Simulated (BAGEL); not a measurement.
# OF2 (oxygen difluoride) at HF/cc-pVTZ (density fitting with cc-pvqz-jkfit)

Aim: the vertical ionisation energy of OF2 (oxygen difluoride) at HF/cc-pVTZ (density fitting with cc-pvqz-jkfit), from 2 runs. 

The results are computed with BAGEL 1.2.2.

2 further runs of the same task are left out: 2 that didn't finish.

**Experimental background.**

From NIST CCCBDB, for the gas: dipole moment 0.3 D.

The runs below are set against these values where they give the same quantity.

### Step 1. The system as given

The species is OF2 (3 atoms), meant as a singlet with charge 0. As SMILES, `FOF`. Geometry: relaxed at PBE0-D4/def2-TZVP.

Bond lengths: F1–O2 1.381 Å, O2–F3 1.381 Å. Angles: F1–O2–F3 103.9°.

### Step 2. The energy at HF/cc-pVTZ (density fitting with cc-pvqz-jkfit)

File input.json:

```json
{ "bagel": [

{
  "title": "molecule",
  "basis": "cc-pvtz.json",
  "df_basis": "cc-pvqz-jkfit",
  "angstrom": true,
  "geometry": [
    { "atom": "F", "xyz": [       0.953290,      -0.339960,       0.488270 ] },
    { "atom": "O", "xyz": [       0.000520,       0.563910,       0.062040 ] },
    { "atom": "F", "xyz": [      -0.953810,      -0.223960,      -0.550310 ] }
  ]
},

{ "title": "hf" },

{ "title": "print", "file": "orbitals.molden", "orbitals": true }

]}
```

The basis set cc-pVTZ is read from a file made from the Basis Set Exchange's data (not shown).

Started as:

```
$ BAGEL_NUM_THREADS=1 BAGEL input.json > input.out
```

Log:

```text
* using 1 threads per process

  ===============================================================
  ===============================================================

  *** Geometry ***

  { "atom" : "F", "xyz" : [      1.801457,     -0.642431,      0.922697 ] },
  { "atom" : "O", "xyz" : [      0.000983,      1.065635,      0.117239 ] },
  { "atom" : "F", "xyz" : [     -1.802440,     -0.423223,     -1.039935 ] },

  Number of auxiliary basis functions:      318

  Since a DF basis is specified, we compute 2- and 3-index integrals:
    o Being stored without compression. Storage requirement is 0.021 GB

  Number of basis functions:       90
  Number of electrons      :       26

    * METHOD: MOLECULE                             0.10

  *** RHF ***

  === Nuclear Repulsion ===
    74.8993263290

      * DIIS with orbital gradients will be used.

  === RHF iteration (cc-pvtz.json) ===
      0       -273.36586987          0.02362473           0.03
      1       -273.42609117          0.02080231           0.03
      2       -273.55944265          0.00165041           0.03
      3       -273.56170334          0.00066642           0.03
      4       -273.56212314          0.00024196           0.03
      5       -273.56219267          0.00007697           0.03
      6       -273.56219887          0.00001756           0.03
      7       -273.56219928          0.00000380           0.03
      8       -273.56219929          0.00000224           0.03
      9       -273.56219930          0.00000095           0.03
     10       -273.56219930          0.00000035           0.03
     11       -273.56219930          0.00000014           0.03
     12       -273.56219930          0.00000005           0.03
     13       -273.56219930          0.00000001           0.03
     14       -273.56219930          0.00000000           0.03
    * SCF iteration converged.

    * Permanent dipole moment:
           (   -0.000148,    -0.148893,    -0.016387) a.u.

    * METHOD: HF                                   0.52

    * METHOD: PRINT                                0.01

  ===============================================================
```

Run time: 0.81 s. Hardware: 1 thread of Arm Neoverse V2, shared host.

### Step 3. The doublet cation at the same level

File job.json:

```json
{ "bagel" : [

{
  "title" : "molecule",
  "basis" : "cc-pvtz.json",
  "df_basis" : "cc-pvqz-jkfit",
  "angstrom" : "true",
  "geometry" : [
    { "atom" : "F", "xyz" : [       0.953290,      -0.339960,       0.488270 ] },
    { "atom" : "O", "xyz" : [       0.000520,       0.563910,       0.062040 ] },
    { "atom" : "F", "xyz" : [      -0.953810,      -0.223960,      -0.550310 ] }
  ]
},

{
  "title" : "uhf",
  "charge" : 1,
  "nopen" : 1
},

{
  "title" : "print",
  "file" : "orbitals.molden",
  "orbitals" : "true"
}

]}
```

The basis set cc-pVTZ is read from a file made from the Basis Set Exchange's data (not shown).

Started as:

```
$ BAGEL_NUM_THREADS=1 BAGEL job.json > job.out
```

Log:

```text
* using 1 threads per process

  ===============================================================
  ===============================================================

  *** Geometry ***

  { "atom" : "F", "xyz" : [      1.801457,     -0.642431,      0.922697 ] },
  { "atom" : "O", "xyz" : [      0.000983,      1.065635,      0.117239 ] },
  { "atom" : "F", "xyz" : [     -1.802440,     -0.423223,     -1.039935 ] },

  Number of auxiliary basis functions:      318

  Since a DF basis is specified, we compute 2- and 3-index integrals:
    o Being stored without compression. Storage requirement is 0.021 GB

  Number of basis functions:       90
  Number of electrons      :       26

    * METHOD: MOLECULE                             0.10

  *** Open-shell HF ***

  === Nuclear Repulsion ===
    74.8993263290

      * DIIS with orbital gradients will be used.

  === UHF iteration (cc-pvtz.json) ===
      0       -272.67574241          0.07224489           0.06
      1       -272.55515905          0.08312697           0.06
      2       -272.52127361          0.08523581           0.06
      3       -273.07600642          0.00551362           0.06
      4       -273.08564548          0.00343327           0.06
      5       -273.09039701          0.00204471           0.06
      6       -273.09477275          0.00076096           0.06
      7       -273.09552076          0.00020400           0.06
      8       -273.09615509          0.00010792           0.06
      9       -273.09697163          0.00008961           0.06
     10       -273.09748870          0.00009818           0.06
     11       -273.09891480          0.00011051           0.06
     12       -273.09601080          0.00012332           0.06
     13       -273.09945945          0.00012311           0.06
     14       -273.09943432          0.00011349           0.06
     15       -273.09960299          0.00012380           0.06
[... 23 lines of this table left out ...]
     39       -273.10276704          0.00000058           0.06
     40       -273.10276705          0.00000044           0.06
     41       -273.10276705          0.00000030           0.06
     42       -273.10276705          0.00000023           0.06
     43       -273.10276705          0.00000009           0.06
     44       -273.10276705          0.00000004           0.06
     45       -273.10276705          0.00000002           0.06
     46       -273.10276705          0.00000001           0.06
    * SCF iteration converged.

    * S^2 (UHF) is 1.1016

    * Permanent dipole moment:
           (   -0.000362,    -0.388098,    -0.042700) a.u.

    * METHOD: UHF                                  2.89

    * METHOD: PRINT                                0.01

  ===============================================================
```

Wall time 3.3 s (1 thread of Arm Neoverse V2, shared host).

### Step 4. What came out

At HF/cc-pVTZ (density fitting with cc-pvqz-jkfit):

| quantity | value |
| --- | --- |
| singlet OF2: total energy | -273.56220 Eh |
| singlet OF2: dipole moment | 0.38 D |
| singlet OF2: HOMO energy | -15.55 eV |
| singlet OF2: LUMO energy | 4.17 eV |
| singlet OF2: HOMO–LUMO gap | 19.71 eV |
| doublet cation: total energy | -273.10277 Eh |
| doublet cation: ⟨S²⟩ | 1.102 |
| vertical ionisation energy (to the doublet cation) | 12.502 eV |

The vertical ionisation energy comes to 12.50 eV (1206 kJ/mol). The negative HOMO energy of the first species, 15.55 eV, lies 3.04 eV above that difference. At HF/cc-pVTZ: The measured dipole moment is 0.30 D (NIST CCCBDB); the computed value is 0.08 D (27 %) too high. ⟨S²⟩ (doublet cation) is 1.10 where a pure doublet has 0.75: the reference is spin-contaminated.
